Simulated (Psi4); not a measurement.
# C2H2O (ethenone): BHLYP/aug-cc-pVDZ

What is the vertical electron affinity of C2H2O (ethenone) at BHLYP/aug-cc-pVDZ? 

The calculation is run with Psi4 1.11.

2 further runs of the same task are left out: 1 that didn't finish, 1 set aside as unsound or not needed.

**Measured values to compare with.**

NIST CCCBDB quotes, for the gas: dipole moment 1.42 D.

The runs below are set against these values where they give the same quantity.

## Step 1: The molecule

C2H2O has 5 atoms, charge 0, and is taken as a singlet. As SMILES, `C=C=O`. Geometry: relaxed at PBE0-D4/def2-TZVP.

Bond lengths: C1–C2 1.307 Å, C2–O3 1.156 Å, C1–H4 1.080 Å, C1–H5 1.080 Å. Angles: C1–C2–O3 180.0°, C2–C1–H4 119.5°, C2–C1–H5 119.5°, H4–C1–H5 121.1°.

## Step 2: Energy and gradient at BHLYP/aug-cc-pVDZ

Contents of job.dat:

```
memory 1600 MB

molecule mol {
  0 1
  C     -0.361800     0.279000    -0.270700
  C      0.535300    -0.429800     0.362500
  O      1.329000    -1.057000     0.922700
  H     -1.204100    -0.217300    -0.729100
  H     -0.248500     1.351400    -0.326800
  symmetry c1
  no_reorient
  no_com
}

set globals {
  basis aug-cc-pVDZ
  puream true
  e_convergence 1e-09
  d_convergence 1e-08
  scf_type pk
  dft_radial_points 99
  dft_spherical_points 590
}

e, wfn = gradient("bhhlyp", return_wfn=True)
print_variables()
```

Launch:

```
$ psi4 -n 1 job.dat job.out
```

job.out:

```text
Psi4 1.11 release

gradient() will perform analytic gradient computation.

   => Loading Basis Set <=

    Name: AUG-CC-PVDZ
    Role: ORBITAL
    Keyword: BASIS

         ---------------------------------------------------------
                                   SCF
                              RKS Reference
                        1 Threads,   1525 MiB Core
         ---------------------------------------------------------

  ==> Geometry <==

    Molecular point group: c1
    Full point group: C1

    Geometry (in Angstrom), charge = 0, multiplicity = 1:

       Center              X                  Y                   Z               Mass
    ------------   -----------------  -----------------  -----------------  -----------------
         C           -0.361800000000     0.279000000000    -0.270700000000    12.000000000000
         C            0.535300000000    -0.429800000000     0.362500000000    12.000000000000
         O            1.329000000000    -1.057000000000     0.922700000000    15.994914619570
         H           -1.204100000000    -0.217300000000    -0.729100000000     1.007825032230
         H           -0.248500000000     1.351400000000    -0.326800000000     1.007825032230

  Running in c1 symmetry.

  Rotational constants: A =      9.42146  B =      0.23211  C =      0.22657 [cm^-1]
  Rotational constants: A = 282448.23335  B =   6958.63149  C =   6792.27640 [MHz]
  Nuclear repulsion =   58.789494011643441

  Charge       = 0
  Multiplicity = 1
  Electrons    = 22
  Nalpha       = 11
  Nbeta        = 11

  ==> Algorithm <==

  SCF Algorithm Type is PK.
  DIIS enabled.
  MOM disabled.
  Fractional occupation disabled.
  Guess Type is SAD.
  Energy threshold   = 1.00e-09
  Density threshold  = 1.00e-08
  Integral threshold = 1.00e-12

  ==> Primary Basis <==

  Basis Set: AUG-CC-PVDZ
    Blend: AUG-CC-PVDZ
    Number of shells: 37
    Number of basis functions: 87
    Number of Cartesian functions: 93
    Spherical Harmonics?: true
    Max angular momentum: 2

  ==> DFT Potential <==

   => LibXC <=

    Version 7.1.2

   => Composite Functional: BHANDHLYP <=

    BHandHLYP Hyb-GGA Exchange-Correlation Functional

    Defined through Gaussian implementation.

    Deriv               =              1
    GGA                 =           TRUE
    Meta                =          FALSE

    Exchange Hybrid     =           TRUE
    MP2 Hybrid          =          FALSE

   => Exchange Functionals <=

    0.5000         Becke 88

   => Exact (HF) Exchange <=

    0.5000               HF

   => Correlation Functionals <=

    1.0000   Lee, Yang & Parr

   => LibXC Density Thresholds  <==

    XC_HYB_GGA_XC_BHANDHLYP:  1.00E-15

   => Molecular Quadrature <=

    Radial Scheme          =       TREUTLER
    Pruning Scheme         =           NONE
    Nuclear Scheme         =       TREUTLER

    Blocking Scheme        =         OCTREE
    BS radius alpha        =              1
    Pruning alpha          =              1
    Radial Points          =             99
    Spherical Points       =            590
    Total Points           =         283118
    Total Blocks           =           2101
    Max Points             =            256
    Max Functions          =             87
    Weights Tolerance      =       1.00E-15

  ==> Integral Setup <==

  Using in-core PK algorithm.
   Calculation information:
      Number of atoms:                   5
      Number of AO shells:              37
      Number of primitives:             89
      Number of atomic orbitals:        93
      Number of basis functions:        87

      Integral cutoff                 1.00e-12
      Number of threads:                 1

  Performing in-core PK
  Using 14657412 doubles for integral storage.
  We computed 247391 shell quartets total.
  Whereas there are 247456 unique shell quartets.

  ==> DiskJK: Disk-Based J/K Matrices <==

    J tasked:                  Yes
    K tasked:                  Yes
    wK tasked:                  No
    Memory [MiB]:              458
    Schwarz Cutoff:          1E-12

  Cached 100.0% of DFT collocation blocks in 0.670 [GiB].

  Minimum eigenvalue in the overlap matrix is 8.1243016814E-05.
  Reciprocal condition number of the overlap matrix is 1.0268890217E-05.
    Using symmetric orthogonalization.

  ==> Pre-Iterations <==

  SCF Guess: Superposition of Atomic Densities via on-the-fly atomic UHF (no occupation information).

   -------------------------
    Irrep   Nso     Nmo
   -------------------------
     A         87      87
   -------------------------
    Total      87      87
   -------------------------

  ==> Iterations <==

                        Total Energy        Delta E     RMS |[F,P]|

   @RKS iter SAD:  -151.83679982362077   -1.51837e+02   0.00000e+00
   @RKS iter   1:  -152.37927465078792   -5.42475e-01   6.54457e-03 DIIS/ADIIS
   @RKS iter   2:  -152.43467056636297   -5.53959e-02   5.31364e-03 DIIS/ADIIS
   @RKS iter   3:  -152.53060483766245   -9.59343e-02   7.67730e-04 DIIS/ADIIS
   @RKS iter   4:  -152.53236601755202   -1.76118e-03   2.31688e-04 DIIS/ADIIS
   @RKS iter   5:  -152.53251335205067   -1.47334e-04   1.29732e-04 DIIS/ADIIS
   @RKS iter   6:  -152.53257577284114   -6.24208e-05   1.26685e-05 DIIS
   @RKS iter   7:  -152.53257788518880   -2.11235e-06   3.47157e-06 DIIS
   @RKS iter   8:  -152.53257800008933   -1.14901e-07   6.99867e-07 DIIS
   @RKS iter   9:  -152.53257800336786   -3.27853e-09   7.87837e-08 DIIS
   @RKS iter  10:  -152.53257800342254   -5.46834e-11   2.01362e-08 DIIS
   @RKS iter  11:  -152.53257800342456   -2.01794e-12   2.49804e-09 DIIS
  Energy and wave function converged.

  ==> Post-Iterations <==

   Electrons on quadrature grid:
      Ntotal   =   22.0000002877 ; deviation = 2.877e-07

    Orbital Energies [Eh]
    ---------------------

    Doubly Occupied:

       1A    -19.770864     2A    -10.738725     3A    -10.607255
       4A     -1.275429     5A     -0.898256     6A     -0.637282
       7A     -0.576569     8A     -0.566150     9A     -0.540146
      10A     -0.478730    11A     -0.303483

    Virtual:

      12A      0.005795    13A      0.008480    14A      0.033592
      15A      0.042905    16A      0.064565    17A      0.087745
      18A      0.093208    19A      0.097687    20A      0.112935
      21A      0.133882    22A      0.138028    23A      0.171320
      24A      0.174797    25A      0.230720    26A      0.238337
      27A      0.242205    28A      0.245803    29A      0.280561
      30A      0.313479    31A      0.355158    32A      0.377671
      33A      0.401948    34A      0.404030    35A      0.407866
      36A      0.412857    37A      0.479115    38A      0.491199
      39A      0.526410    40A      0.528533    41A      0.579511
      42A      0.582439    43A      0.602561    44A      0.604239
      45A      0.619685    46A      0.650435    47A      0.739271
      48A      0.774223    49A      0.890198    50A      0.912061
      51A      0.952522    52A      1.013733    53A      1.022686
      54A      1.025774    55A      1.064533    56A      1.089464
      57A      1.131276    58A      1.267130    59A      1.296935
      60A      1.388155    61A      1.429387    62A      1.437213
      63A      1.481380    64A      1.491108    65A      1.524022
      66A      1.674798    67A      1.677136    68A      1.773290
      69A      1.807338    70A      1.824560    71A      1.872785
      72A      1.931321    73A      2.123712    74A      2.125699
      75A      2.280267    76A      2.299508    77A      2.409428
      78A      2.503269    79A      2.647457    80A      2.878602
      81A      2.897438    82A      3.327647    83A      3.385373
      84A      3.389393    85A      3.534257    86A      3.649967
      87A      3.918255

    Final Occupation by Irrep:
              A
    DOCC [    11 ]
    NA   [    11 ]
    NB   [    11 ]

  @RKS Final Energy:  -152.53257800342456

   => Energetics <=

    Nuclear Repulsion Energy =             58.7894940116434412
    One-Electron Energy =                -322.3612354762482255
    Two-Electron Energy =                 121.4514093361087532
    DFT Exchange-Correlation Energy =     -10.4122458749285336
    Empirical Dispersion Energy =           0.0000000000000000
    VV10 Nonlocal Energy =                  0.0000000000000000
    Total Energy =                       -152.5325780034245611

Computation Completed

Properties will be evaluated at   0.000000,   0.000000,   0.000000 [a0]

Properties computed using the SCF density matrix

 Multipole Moments:

 ------------------------------------------------------------------------------------
     Multipole            Electronic (a.u.)      Nuclear  (a.u.)        Total (a.u.)
 ------------------------------------------------------------------------------------

 L = 1.  Multiply by 2.5417464519 to convert [e a0] to [Debye]
 Dipole X            :        -19.7514922           19.3137569           -0.4377353
 Dipole Y            :         15.8921195          -15.5462099            0.3459096
 Dipole Z            :        -13.3036382           12.9947017           -0.3089365
 Magnitude           :                                                    0.6377361

 ------------------------------------------------------------------------------------

	total time  =         13 seconds =       0.22 minutes

         ------------------------------------------------------------
                                   SCF GRAD
         ------------------------------------------------------------

  ==> Geometry <==

    Molecular point group: c1
    Full point group: C1

    Geometry (in Angstrom), charge = 0, multiplicity = 1:

       Center              X                  Y                   Z               Mass
    ------------   -----------------  -----------------  -----------------  -----------------
         C           -0.361800000000     0.279000000000    -0.270700000000    12.000000000000
         C            0.535300000000    -0.429800000000     0.362500000000    12.000000000000
         O            1.329000000000    -1.057000000000     0.922700000000    15.994914619570
         H           -1.204100000000    -0.217300000000    -0.729100000000     1.007825032230
         H           -0.248500000000     1.351400000000    -0.326800000000     1.007825032230

  Nuclear repulsion =   58.789494011643441

  ==> Basis Set <==

  Basis Set: AUG-CC-PVDZ
    Blend: AUG-CC-PVDZ
    Number of shells: 37
    Number of basis functions: 87
    Number of Cartesian functions: 93
    Spherical Harmonics?: true
    Max angular momentum: 2

  ==> DirectJKGrad: Integral-Direct SCF Gradients <==

    Gradient:                    1
    J tasked:                  Yes
    K tasked:                  Yes
    wK tasked:                  No
    Integrals threads:           1
    Schwarz Cutoff:          1E-12

  ==> DFT Potential <==

   => LibXC <=

    Version 7.1.2

   => Composite Functional: BHANDHLYP <=

    BHandHLYP Hyb-GGA Exchange-Correlation Functional

    Defined through Gaussian implementation.

    Deriv               =              1
    GGA                 =           TRUE
    Meta                =          FALSE

    Exchange Hybrid     =           TRUE
    MP2 Hybrid          =          FALSE

   => Exchange Functionals <=

    0.5000         Becke 88

   => Exact (HF) Exchange <=

    0.5000               HF

   => Correlation Functionals <=

    1.0000   Lee, Yang & Parr

   => LibXC Density Thresholds  <==

    XC_HYB_GGA_XC_BHANDHLYP:  1.00E-15

   => Molecular Quadrature <=

    Radial Scheme          =       TREUTLER
    Pruning Scheme         =           NONE
    Nuclear Scheme         =       TREUTLER

    Blocking Scheme        =         OCTREE
    BS radius alpha        =              1
    Pruning alpha          =              1
    Radial Points          =             99
    Spherical Points       =            590
    Total Points           =         283118
    Total Blocks           =           2101
    Max Points             =            256
    Max Functions          =             87
    Weights Tolerance      =       1.00E-15

  -Total Gradient:
     Atom            X                  Y                   Z
    ------   -----------------  -----------------  -----------------
       1        0.003369290393    -0.002715259673     0.002381783866
       2       -0.006590521648     0.005227364078    -0.004651293040
       3        0.004333978064    -0.003432310415     0.003058619104
       4       -0.000903273023    -0.000119925002    -0.000539360365
       5       -0.000209339717     0.001040024776    -0.000249655036

	total time  =          9 seconds =       0.15 minutes

  Variable Map:
  ----------------------------------------------------------------------------
  "CURRENT ENERGY"              =>    -152.532578003425
  "CURRENT REFERENCE ENERGY"    =>    -152.532578003425
  "DD SOLVATION ENERGY"         =>       0.000000000000
  "DFT FUNCTIONAL TOTAL ENERGY" =>    -152.532578003425
  "DFT TOTAL ENERGY"            =>    -152.532578003425
  "DFT VV10 ENERGY"             =>       0.000000000000
  "DFT XC ENERGY"               =>     -10.412245874929
  "GRID ELECTRONS ALPHA"        =>      11.000000143865
  "GRID ELECTRONS BETA"         =>      11.000000143865
  "GRID ELECTRONS TOTAL"        =>      22.000000287730
  "NUCLEAR REPULSION ENERGY"    =>      58.789494011643
  "ONE-ELECTRON ENERGY"         =>    -322.361235476248
  "PCM POLARIZATION ENERGY"     =>       0.000000000000
  "PE ENERGY"                   =>       0.000000000000
  "SCF ITERATION ENERGY"        =>    -152.532578003425
  "SCF ITERATIONS"              =>      11.000000000000
  "SCF TOTAL ENERGY"            =>    -152.532578003425
  "TWO-ELECTRON ENERGY"         =>     121.451409336109
  "XC GRID RADIAL POINTS"       =>      99.000000000000
  "XC GRID SPHERICAL POINTS"    =>     590.000000000000
  "XC GRID TOTAL POINTS"        =>  283118.000000000000

  Array Variable Map:
  ----------------------------------------------------------------------------
  "CURRENT DIPOLE"              =>      -0.437735272045 ... -0.308936506998 1 by 3
  "CURRENT GRADIENT"            =>       0.003369290393 ... -0.000249655036 5 by 3
  "DFT TOTAL GRADIENT"          =>       0.003369290393 ... -0.000249655036 5 by 3
  "SCF DIPOLE"                  =>      -0.437735272045 ... -0.308936506998 1 by 3
  "SCF TOTAL ENERGIES"          =>    -151.836799823621 ... -152.532578003425 1 by 12
  "SCF TOTAL GRADIENT"          =>       0.003369290393 ... -0.000249655036 5 by 3

    Psi4 run time: 0:00:21.61
```

It took 24 s on 1 thread of AMD EPYC 7R43 (Zen 3), shared host; peak memory 1 GiB.

[end of part 1 of 2]
